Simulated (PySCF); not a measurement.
# How the numerical set-up moves the result for PN⁺

Which parts of the numerical set-up matter for PN⁺? Each run edits the base script.

Computed with PySCF 2.14.0. Level: method and basis as typed in the scripts.

6 further runs of the same task are left out: 6 that didn't finish.

**1. The starting structure**

PN⁺: 2 atoms, charge 1, spin multiplicity 2.

Bond lengths: P1–N2 1.638 Å.

**2. The base run**

input.py reads:

```python
from pyscf import gto, dft

mol = gto.M(
    atom='P 0 0 0; N 0 0 1.638',
    basis='minao',
    charge=1,
    spin=1,
    symmetry=True,
    verbose=4,
)
mf = dft.UKS(mol, xc='revpbe')
mf.kernel()
mf.dip_moment()
print('orbital energies (hartree):', [e[max(0, n-3):n+3].round(4) for e, n in zip(mf.mo_energy, mol.nelec)])
```

The run is started by

```
$ OMP_NUM_THREADS=1 python input.py
```

The log of this run is left out.

In short: E(SCF) = -395.446645 Eh, ⟨S²⟩ = 0.809.

The bond length is a typed value, not an optimised one. The dipole of an ion depends on the origin.

**3. Integration grid 1**

Edit 1 changes integration grid: default → 1.

input.py, as its differences from that of step 2:

```diff
@@ -11,2 +11,3 @@
 mf = dft.UKS(mol, xc='revpbe')
+mf.grids.level = 1
 mf.kernel()
```

The run is started by

```
$ OMP_NUM_THREADS=1 python input.py
```

Output:

```text
[lines on the frontier levels of each cycle are left out]
PySCF version 2.14.0

[INPUT] verbose = 4
[INPUT] num. atoms = 2
[INPUT] num. electrons = 21
[INPUT] charge = 1
[INPUT] spin (= nelec alpha-beta = 2S) = 1
[INPUT] symmetry True subgroup None
[INPUT] Mole.unit = angstrom
[INPUT] Symbol           X                Y                Z      unit          X                Y                Z       unit  Magmom
[INPUT]  1 P      0.000000000000   0.000000000000   0.000000000000 AA    0.000000000000   0.000000000000   0.000000000000 Bohr   0.0
[INPUT]  2 N      0.000000000000   0.000000000000   1.638000000000 AA    0.000000000000   0.000000000000   3.095371392038 Bohr   0.0

nuclear repulsion = 33.9216160846154
point group symmetry = Coov
symmetry origin: [0.        0.        0.9848909]
symmetry axis x: [1. 0. 0.]
symmetry axis y: [0. 1. 0.]
symmetry axis z: [0. 0. 1.]
num. orbitals of irrep A1 = 8
num. orbitals of irrep E1x = 3
num. orbitals of irrep E1y = 3
number of shells = 4
number of NR pGTOs = 67
number of NR cGTOs = 14
basis = minao
ecp = {}

******** <class 'pyscf.dft.uks_symm.SymAdaptedUKS'> ********
method = SymAdaptedUKS
initial guess = minao
damping factor = 0
level_shift factor = 0
DIIS = <class 'pyscf.scf.diis.CDIIS'>
diis_start_cycle = 1
diis_space = 8
diis_damp = 0
SCF conv_tol = 1e-09
SCF conv_tol_grad = None
SCF max_cycles = 50
direct_scf = True
direct_scf_tol = 1e-13
number electrons alpha = 11  beta = 10
XC library pyscf.dft.libxc version 7.0.0
    S. Lehtola, C. Steigemann, M. J.T. Oliveira, and M. A.L. Marques.,  SoftwareX 7, 1–5 (2018)
XC functionals = revpbe
    Y. Zhang and W. Yang.,  Phys. Rev. Lett. 80, 890 (1998)
    J. P. Perdew, K. Burke, and M. Ernzerhof.,  Phys. Rev. Lett. 77, 3865 (1996)
    J. P. Perdew, K. Burke, and M. Ernzerhof.,  Phys. Rev. Lett. 78, 1396 (1997)
radial grids:
    Treutler-Ahlrichs [JCP 102, 346 (1995); DOI:10.1063/1.469408] (M4) radial grids

becke partition: Becke, JCP 88, 2547 (1988); DOI:10.1063/1.454033
pruning grids: <function nwchem_prune>
grids dens level: 1
symmetrized grids: True
atomic radii adjust function: <function treutler_atomic_radii_adjust>
small_rho_cutoff = 0
Freeze 0 electrons in irreps []
    21 free electrons in irreps A1 E1x E1y
Set gradient conv threshold to 3.16228e-05
tot grids = 11536
init E= -395.953840416305

cycle= 1 E= -395.343850889607  delta_E= 0.61  |g|= 0.366  |ddm|= 1.72
cycle= 2 E= -393.605844515441  delta_E= 1.74  |g|= 1.23  |ddm|= 2.19
cycle= 3 E= -395.337175742232  delta_E= -1.73  |g|= 0.388  |ddm|= 2.23
cycle= 4 E= -395.315491046978  delta_E= 0.0217  |g|= 0.42  |ddm|= 0.103
cycle= 5 E= -395.352719033217  delta_E= -0.0372  |g|= 0.356  |ddm|= 0.241
cycle= 6 E= -395.387872726366  delta_E= -0.0352  |g|= 0.26  |ddm|= 0.342
cycle= 7 E= -395.423492368955  delta_E= -0.0356  |g|= 0.052  |ddm|= 0.398
cycle= 8 E= -395.428880458497  delta_E= -0.00539  |g|= 0.056  |ddm|= 0.143
cycle= 9 E= -395.442658039503  delta_E= -0.0138  |g|= 0.0167  |ddm|= 0.453
cycle= 10 E= -395.446166425693  delta_E= -0.00351  |g|= 0.00582  |ddm|= 0.292
cycle= 11 E= -395.446591525488  delta_E= -0.000425  |g|= 0.00657  |ddm|= 0.188
cycle= 12 E= -395.446652325319  delta_E= -6.08e-05  |g|= 0.000224  |ddm|= 0.0401
cycle= 13 E= -395.446652338004  delta_E= -1.27e-08  |g|= 0.000175  |ddm|= 0.000537
cycle= 14 E= -395.446652400885  delta_E= -6.29e-08  |g|= 7.94e-05  |ddm|= 0.00158
cycle= 15 E= -395.446652405394  delta_E= -4.51e-09  |g|= 1.49e-06  |ddm|= 0.00015
cycle= 16 E= -395.446652405401  delta_E= -6.82e-12  |g|= 1.32e-06  |ddm|= 2.09e-05
Extra cycle  E= -395.446652405349  delta_E= 5.25e-11  |g|= 8.91e-06  |ddm|= 1.11e-05
converged SCF energy = -395.446652405349  <S^2> = 0.80876092  2S+1 = 2.0579222

WARN: System has nonzero charge 1; the dipole moment is origin-dependent.
Location of origin: [0. 0. 0.]

Dipole moment(X, Y, Z, Debye):  0.00000,  0.00000,  0.55740
orbital energies (hartree): [array([-0.7139, -0.6743, -0.6743, -0.5125, -0.5125, -0.2992]), array([-0.8408, -0.654 , -0.654 , -0.6252, -0.4983, -0.4983])]
```

Wall time 1.1 s (1 thread of Arm Neoverse V1, shared host).

Result: E(SCF) = -395.446652 Eh (-0.0002 eV from the base), ⟨S²⟩ = 0.809.

**4. Cartesian functions on**

Edit 2 changes Cartesian functions: off → on.

input.py, as its differences from that of step 2:

```diff
@@ -8,2 +8,3 @@
     symmetry=True,
+    cart=True,
     verbose=4,
```

The run is started by

```
$ OMP_NUM_THREADS=1 python input.py
```

Output:

```text
[lines on the frontier levels of each cycle are left out]
WARN: This version does not support symmetry Coov for cartesian GTO basis. Its subgroup C2v is used
[... 10 set-up lines left out, the same as in an earlier log ...]
[INPUT] Cartesian GTO integrals (6d 10f)
[... 5 set-up lines left out, the same as in an earlier log ...]
point group symmetry = Coov, use subgroup C2v
[... 5 set-up lines left out, the same as in an earlier log ...]
num. orbitals of irrep B1 = 3
num. orbitals of irrep B2 = 3
[... 32 set-up lines left out, the same as in an earlier log ...]
grids dens level: 3
[... 4 set-up lines left out, the same as in an earlier log ...]
    21 free electrons in irreps A1 B1 B2
[... 1 set-up line left out, the same as in an earlier log ...]
tot grids = 33088
init E= -395.953836981961

cycle= 1 E= -395.343876461589  delta_E= 0.61  |g|= 0.366  |ddm|= 1.72
cycle= 2 E= -393.606130368617  delta_E= 1.74  |g|= 1.23  |ddm|= 2.19
cycle= 3 E= -395.337227457945  delta_E= -1.73  |g|= 0.388  |ddm|= 2.23
cycle= 4 E= -395.315541216966  delta_E= 0.0217  |g|= 0.42  |ddm|= 0.103
cycle= 5 E= -395.352766630356  delta_E= -0.0372  |g|= 0.355  |ddm|= 0.241
cycle= 6 E= -395.387939807554  delta_E= -0.0352  |g|= 0.26  |ddm|= 0.342
cycle= 7 E= -395.423509434269  delta_E= -0.0356  |g|= 0.052  |ddm|= 0.398
cycle= 8 E= -395.42888592364  delta_E= -0.00538  |g|= 0.056  |ddm|= 0.143
cycle= 9 E= -395.442657315973  delta_E= -0.0138  |g|= 0.0167  |ddm|= 0.453
cycle= 10 E= -395.446160302031  delta_E= -0.0035  |g|= 0.00583  |ddm|= 0.292
cycle= 11 E= -395.446583981327  delta_E= -0.000424  |g|= 0.00656  |ddm|= 0.188
cycle= 12 E= -395.446644865915  delta_E= -6.09e-05  |g|= 0.000235  |ddm|= 0.0403
cycle= 13 E= -395.446644885951  delta_E= -2e-08  |g|= 0.000173  |ddm|= 0.000534
cycle= 14 E= -395.446644949454  delta_E= -6.35e-08  |g|= 7.9e-05  |ddm|= 0.0016
cycle= 15 E= -395.446644953929  delta_E= -4.48e-09  |g|= 1.56e-06  |ddm|= 0.00015
cycle= 16 E= -395.446644953936  delta_E= -7.16e-12  |g|= 1.35e-06  |ddm|= 2.15e-05
Extra cycle  E= -395.446644953881  delta_E= 5.48e-11  |g|= 9.08e-06  |ddm|= 1.13e-05
converged SCF energy = -395.446644953881  <S^2> = 0.80871897  2S+1 = 2.0578814

WARN: System has nonzero charge 1; the dipole moment is origin-dependent.
Location of origin: [0. 0. 0.]

Dipole moment(X, Y, Z, Debye):  0.00000,  0.00000,  0.55744
orbital energies (hartree): [array([-0.7139, -0.6743, -0.6743, -0.5125, -0.5125, -0.2992]), array([-0.8408, -0.654 , -0.654 , -0.6252, -0.4983, -0.4983])]
```

It took 1.6 s on 1 thread of Arm Neoverse V1, shared host.

Outcome: E(SCF) = -395.446645 Eh (no change), ⟨S²⟩ = 0.809.

**5. Jorge-dzp**

Edit 3 changes basis set: minao → jorge-dzp.

input.py, as its differences from that of step 2:

```diff
@@ -4,3 +4,3 @@
     atom='P 0 0 0; N 0 0 1.638',
-    basis='minao',
+    basis='jorge-dzp',
     charge=1,
```

The run is started by

```
$ OMP_NUM_THREADS=1 python input.py
```

Output:

```text
[lines on the frontier levels of each cycle are left out]
[... 19 set-up lines left out, the same as in an earlier log ...]
num. orbitals of irrep A1 = 19
num. orbitals of irrep E1x = 8
num. orbitals of irrep E1y = 8
num. orbitals of irrep E2x = 2
num. orbitals of irrep E2y = 2
number of shells = 19
number of NR pGTOs = 73
number of NR cGTOs = 39
basis = jorge-dzp
[... 33 set-up lines left out, the same as in an earlier log ...]
    21 free electrons in irreps A1 E1x E1y E2x E2y
[... 2 set-up lines left out, the same as in an earlier log ...]
init E= -395.910495889566

cycle= 1 E= -395.515765181102  delta_E= 0.395  |g|= 0.273  |ddm|= 1.27
cycle= 2 E= -394.82200369407  delta_E= 0.694  |g|= 1.12  |ddm|= 1.38
cycle= 3 E= -395.533741601682  delta_E= -0.712  |g|= 0.212  |ddm|= 0.85
cycle= 4 E= -395.548313839264  delta_E= -0.0146  |g|= 0.133  |ddm|= 0.229
cycle= 5 E= -395.556383337337  delta_E= -0.00807  |g|= 0.0541  |ddm|= 0.0662
cycle= 6 E= -395.558012582928  delta_E= -0.00163  |g|= 0.0123  |ddm|= 0.0407
cycle= 7 E= -395.558157946283  delta_E= -0.000145  |g|= 0.00379  |ddm|= 0.0213
cycle= 8 E= -395.558184324369  delta_E= -2.64e-05  |g|= 0.00231  |ddm|= 0.0083
cycle= 9 E= -395.558225618794  delta_E= -4.13e-05  |g|= 0.000915  |ddm|= 0.0266
cycle= 10 E= -395.558227033103  delta_E= -1.41e-06  |g|= 0.000103  |ddm|= 0.00427
cycle= 11 E= -395.558227051089  delta_E= -1.8e-08  |g|= 1.24e-05  |ddm|= 0.00047
cycle= 12 E= -395.558227051372  delta_E= -2.83e-10  |g|= 1.91e-06  |ddm|= 5.33e-05
Extra cycle  E= -395.558227051361  delta_E= 1.14e-11  |g|= 5.32e-06  |ddm|= 6.1e-06
converged SCF energy = -395.558227051361  <S^2> = 0.79730271  2S+1 = 2.0467562

WARN: System has nonzero charge 1; the dipole moment is origin-dependent.
Location of origin: [0. 0. 0.]

Dipole moment(X, Y, Z, Debye):  0.00000,  0.00000,  0.43848
orbital energies (hartree): [array([-0.6557, -0.6059, -0.6059, -0.4454, -0.4454, -0.2729]), array([-0.7694, -0.5887, -0.5887, -0.5734, -0.432 , -0.432 ])]
```

Run time: 2.1 s. Hardware: 1 thread of Arm Neoverse V1, shared host.

Result: E(SCF) = -395.558227 Eh (-3.0363 eV from the base), 12 cycles, ⟨S²⟩ = 0.797.

**6. Spin-free X2C on**

Edit 4 changes spin-free X2C: off → on.

input.py, as its differences from that of step 2:

```diff
@@ -11,2 +11,3 @@
 mf = dft.UKS(mol, xc='revpbe')
+mf = mf.sfx2c1e()
 mf.kernel()
```

The run is started by

```
$ OMP_NUM_THREADS=1 python input.py
```

Output:

```text
[lines on the frontier levels of each cycle are left out]
[... 28 set-up lines left out, the same as in an earlier log ...]
******** <class 'pyscf.x2c.sfx2c1e.sfX2C1eSymAdaptedUKS'> ********
method = sfX2C1eSymAdaptedUKS
[... 29 set-up lines left out, the same as in an earlier log ...]
******** <class 'pyscf.x2c.sfx2c1e.SpinFreeX2CHelper'> ********
approx = 1e
xuncontract = 1
[... 4 set-up lines left out, the same as in an earlier log ...]
init E= -396.710651855074

cycle= 1 E= -396.102684291069  delta_E= 0.608  |g|= 0.358  |ddm|= 1.72
cycle= 2 E= -394.395705574162  delta_E= 1.71  |g|= 1.22  |ddm|= 2.16
cycle= 3 E= -396.099160707475  delta_E= -1.7  |g|= 0.376  |ddm|=  2.2
cycle= 4 E= -396.078842327552  delta_E= 0.0203  |g|= 0.406  |ddm|= 0.104
cycle= 5 E= -396.110566080189  delta_E= -0.0317  |g|= 0.35  |ddm|= 0.217
cycle= 6 E= -396.145555233946  delta_E= -0.035  |g|= 0.252  |ddm|= 0.362
cycle= 7 E= -396.178513451204  delta_E= -0.033  |g|= 0.0507  |ddm|= 0.395
cycle= 8 E= -396.183796968986  delta_E= -0.00528  |g|= 0.0544  |ddm|= 0.14
cycle= 9 E= -396.197703382435  delta_E= -0.0139  |g|= 0.0139  |ddm|= 0.464
cycle= 10 E= -396.201034980279  delta_E= -0.00333  |g|= 0.00926  |ddm|= 0.292
cycle= 11 E= -396.201450943186  delta_E= -0.000416  |g|= 0.00754  |ddm|= 0.173
cycle= 12 E= -396.201510154423  delta_E= -5.92e-05  |g|= 0.000108  |ddm|= 0.0337
cycle= 13 E= -396.201510105278  delta_E= 4.91e-08  |g|= 0.000341  |ddm|= 0.000567
cycle= 14 E= -396.201510237836  delta_E= -1.33e-07  |g|= 9.95e-05  |ddm|= 0.00182
cycle= 15 E= -396.20151024487  delta_E= -7.03e-09  |g|= 3.12e-06  |ddm|= 0.000178
cycle= 16 E= -396.201510244885  delta_E= -1.48e-11  |g|= 9.24e-07  |ddm|= 2.28e-05
Extra cycle  E= -396.201510244859  delta_E= 2.59e-11  |g|= 6.23e-06  |ddm|= 7.77e-06
converged SCF energy = -396.201510244859  <S^2> = 0.80956642  2S+1 = 2.0587049
Dipole moment(X, Y, Z, Debye):  0.00000, -0.00000,  0.56313
orbital energies (hartree): [array([-0.7152, -0.6748, -0.6748, -0.5132, -0.5132, -0.3009]), array([-0.8441, -0.6545, -0.6545, -0.6261, -0.4991, -0.4991])]
```

It took 1.7 s on 1 thread of Arm Neoverse V1, shared host.

Outcome: E(SCF) = -396.201510 Eh (-20.5409 eV from the base), ⟨S²⟩ = 0.810.

**7. All runs together**

```
                   run  E(SCF) (hartree)  from base (eV)  cycles  gap, α spin (eV)  functions
                  base       -395.446645               0      16              4.40         14
    integration grid 1       -395.446652         -0.0002      16              4.40         14
Cartesian functions on       -395.446645          0.0000      16              4.40         14
             jorge-dzp       -395.558227         -3.0363      12              4.37         39
      spin-free X2C on       -396.201510        -20.5409      16              4.40         14
```

Wall time on 1 thread of Arm Neoverse V1, shared host, start-up included: base 1.7 s; integration grid 1 1.1 s; Cartesian functions on 1.6 s; jorge-dzp 2.1 s; spin-free X2C on 1.7 s.

What this shows: No change of the SCF energy comes from Cartesian functions on. The basis has no d shells, so the Cartesian switch can't act. The largest comparable shift of the SCF energy, -20.541 eV, comes with the run “spin-free X2C on”. jorge-dzp (39 functions) gives an energy 3.04 eV lower than minao (14). Scalar relativity lowers the total energy by 20.54 eV, nearly all of it in the inner shells; a basis contracted without relativity catches only part of it.
